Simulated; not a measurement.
# C₈H₈: a spread of methods and bases, part 2 of 2

Gaussian basis; the settings change from run to run. The steps go on from the part before.

**9. HF/aug-cc-pVTZ**

Options: relativity set to scalar, the search for lower states set to full.

in.yaml reads:

```yaml
crystal:
  periodic: [false, false, false]
  atoms:
    - {symbol: C, position_ang: [0.161131, -0.047713, -1.336241]}
    - {symbol: C, position_ang: [-0.652160, -1.075058, -0.492550]}
    - {symbol: C, position_ang: [0.499694, -1.125855, 0.555945]}
    - {symbol: C, position_ang: [1.312989, -0.098514, -0.287748]}
    - {symbol: C, position_ang: [0.649300, 1.072241, 0.498092]}
    - {symbol: C, position_ang: [-0.502553, 1.123046, -0.550405]}
    - {symbol: C, position_ang: [-1.315853, 0.095702, 0.293279]}
    - {symbol: C, position_ang: [-0.164000, 0.044902, 1.341779]}
    - {symbol: H, position_ang: [0.292226, -0.085058, -2.416138]}
    - {symbol: H, position_ang: [-1.176959, -1.940948, -0.892022]}
    - {symbol: H, position_ang: [0.903839, -2.032714, 1.002074]}
    - {symbol: H, position_ang: [2.373052, -0.176833, -0.522038]}
    - {symbol: H, position_ang: [1.174098, 1.938133, 0.897561]}
    - {symbol: H, position_ang: [-0.906692, 2.029906, -0.996536]}
    - {symbol: H, position_ang: [-2.375915, 0.174014, 0.527574]}
    - {symbol: H, position_ang: [-0.295098, 0.082249, 2.421675]}
basis:
  gaussian: {orbitals: aug-cc-pVTZ}
hamiltonian: {xc: {name: HF}, pseudopotentials: {relativity: scalar}}
scf: {lower_state_search: full}
output: {forces: true}
```

The run is started by

```
$ dft run in.yaml --threads 2 --pin off --events-out ev --progress --plain --max-ram 32768MiB --backend cuda --devices 0, --max-vram 18GiB
```

Standard output (excerpt; [...] marks lines left out):

```text
Functional definition: HF
  name "HF"
  cite "Fock, Z. Phys. 61, 126 (1930) doi:10.1007/BF01340294"
  parent pbe
[...]
2472 factors; their error is unknown
[...]
mean field -8370.21470627 eV, -307.5997169202 hartree, gradient 8.6e-5 eV, S^2 0.000000; 0 other end points of the search recorded, 0 dependent functions left out
[...]
reference -8370.21470627 eV, -307.5997169202 hartree; 28, 28 occupied and 524, 524 virtual orbitals, 2472 factors
Total energy: -8370.21470627 eV, -307.5997169202 hartree
Relativity: scalar
Atom 0 at     0.161131    -0.047713    -1.336241 Å, force     0.035436    -0.010102    -0.291743 eV/Å
Atom 1 at    -0.652160    -1.075058    -0.492550 Å, force    -0.141763    -0.233855    -0.107991 eV/Å
Atom 2 at     0.499694    -1.125855     0.555945 Å, force     0.109081    -0.245032     0.120504 eV/Å
[...]
Atom 6 at    -1.315853     0.095702     0.293279 Å, force    -0.286292     0.021133     0.063391 eV/Å
Atom 7 at    -0.164000     0.044902     1.341779 Å, force    -0.035262     0.010049     0.291690 eV/Å
Atom 8 at     0.292226    -0.085058    -2.416138 Å, force    -0.043226     0.012317     0.356291 eV/Å
Atom 9 at    -1.176959    -1.940948    -0.892022 Å, force     0.173126     0.285679     0.131799 eV/Å
Atom 10 at     0.903839    -2.032714     1.002074 Å, force    -0.133319     0.299200    -0.147179 eV/Å
Atom 11 at     2.373052    -0.176833    -0.522038 Å, force    -0.349773     0.025853     0.077280 eV/Å
Atom 12 at     1.174098     1.938133     0.897561 Å, force    -0.173114    -0.285693    -0.131777 eV/Å
Atom 13 at    -0.906692     2.029906    -0.996536 Å, force     0.133301    -0.299183     0.147188 eV/Å
Atom 14 at    -2.375915     0.174014     0.527574 Å, force     0.349752    -0.025821    -0.077313 eV/Å
Atom 15 at    -0.295098     0.082249     2.421675 Å, force     0.043220    -0.012324    -0.356275 eV/Å
Dipole moment:    -0.000000     0.000000    -0.000000 e Å
```

Run time: 7.5 s. Hardware: 1 × H100 (card shared with other runs) with 2 threads of AMD EPYC 7R13, shared host; peak host memory 1.3 GiB.

Largest force 0.359 eV/Å, dipole 0.00 D.

**10. B2PLYP/pcseg-2**

This run has the search for lower states set to light.

Edit in.yaml of step 9 so:

```diff
@@ -20,5 +20,5 @@
 basis:
-  gaussian: {orbitals: aug-cc-pVTZ}
-hamiltonian: {xc: {name: HF}, pseudopotentials: {relativity: scalar}}
-scf: {lower_state_search: full}
+  gaussian: {orbitals: pcseg-2}
+hamiltonian: {xc: {name: B2PLYP}}
+scf: {lower_state_search: light}
 output: {forces: true}
```

The command is unchanged.

Standard output (excerpt; [...] marks lines left out):

```text
Functional definition: B2PLYP
  name "B2PLYP"
  cite "Grimme, J. Chem. Phys. 124, 034108 (2006) doi:10.1063/1.2148954"
  cite "Becke, Phys. Rev. A 38, 3098 (1988) doi:10.1103/PhysRevA.38.3098"
  cite "Lee, Yang & Parr, Phys. Rev. B 37, 785 (1988) doi:10.1103/PhysRevB.37.785"
[...]
2108 factors; integrals over basis functions are off by at most 1.1e-3 eV
[...]
mean field -8404.30381889 eV, -308.8524687023 hartree, gradient 1.5e-6 eV, S^2 0.000000; 0 other end points of the search recorded, 0 dependent functions left out
8 core orbitals not correlated: weight in the atoms' cores, before any rotation towards them, 1.000 or more for the frozen orbitals, at most 0.000 for the correlated occupied ones
reference -8404.30402057 eV, -308.8524761141 hartree; 20, 20 occupied and 324, 324 virtual orbitals, 2108 factors
second order -42.21940843 eV of doubles, -0.00000000 eV of singles
[...]
Atom 6 at    -1.315853     0.095702     0.293279 Å, force    -0.452082     0.033385     0.100014 eV/Å
Atom 7 at    -0.164000     0.044902     1.341779 Å, force    -0.055798     0.015895     0.460575 eV/Å
Atom 8 at     0.292226    -0.085058    -2.416138 Å, force    -0.014219     0.004053     0.117312 eV/Å
Atom 9 at    -1.176959    -1.940948    -0.892022 Å, force     0.056992     0.094060     0.043396 eV/Å
Atom 10 at     0.903839    -2.032714     1.002074 Å, force    -0.043886     0.098514    -0.048453 eV/Å
Atom 11 at     2.373052    -0.176833    -0.522038 Å, force    -0.115183     0.008519     0.025436 eV/Å
Atom 12 at     1.174098     1.938133     0.897561 Å, force    -0.056982    -0.094071    -0.043378 eV/Å
Atom 13 at    -0.906692     2.029906    -0.996536 Å, force     0.043870    -0.098497     0.048459 eV/Å
Atom 14 at    -2.375915     0.174014     0.527574 Å, force     0.115163    -0.008493    -0.025463 eV/Å
Atom 15 at    -0.295098     0.082249     2.421675 Å, force     0.014213    -0.004059    -0.117297 eV/Å
Dipole moment:     0.000000     0.000000     0.000000 e Å
```

Run time: 10 s. Hardware: 1 × H100 (card shared with other runs) with 2 threads of AMD EPYC 7R13, shared host; peak host memory 2 GiB.

Largest force 0.464 eV/Å, dipole 0.00 D.

**11. All runs side by side**

```tsv
level	charge	multiplicity	geometry	functions	energy (eV)	time
PBE-QIDH/6-31++G**	0	1	relaxed	200	-8408.432	26 s
r2SCAN/STO-3G	0	1	relaxed, point charge	48	-8316.469	1.1 s
PBE0/def2-TZVP	0	1	shaken	296	-8408.842	5 s
PBE0-DH/STO-3G	0	1	relaxed	48	-8309.740	1.7 s
SVWN5/ANO-RCC-VTZP	0	1	relaxed	352	-8350.407	83 s
B3LYP/cc-pVDZ	0	1	relaxed	152	-8422.059	6 s
PBEsol/def2-TZVPD	0	1	relaxed	368	-8377.117	15 s
HF/aug-cc-pVTZ	0	1	relaxed	552	-8370.215	7.5 s
B2PLYP/pcseg-2	0	1	relaxed	352	-8415.703	10 s
```

**12. Outcome**

What follows sums up all 2 parts.

| quantity | value |
| --- | --- |
| runs | 9 |
| quickest | r2SCAN/STO-3G, 1.1 s |
| slowest | SVWN5/ANO-RCC-VTZP, 83 s |
| spread of total energies, same state and geometry | 112.3 eV |
| dipole, same state and geometry | 0.00 to 0.00 D |

What this shows: Run time spans a factor of 78, from r2SCAN/STO-3G to SVWN5/ANO-RCC-VTZP. The jobs differ in tasks and options as well as level. Total energies at one charge and spin differ by 112 eV between levels, so only differences within one level mean anything. At the PBE0-D4/def2-TZVP geometry and in the same state, runs without warnings or point charges leave forces up to 0.46 eV/Å (B2PLYP/pcseg-2), against 30.1 eV/Å where the atoms were moved.
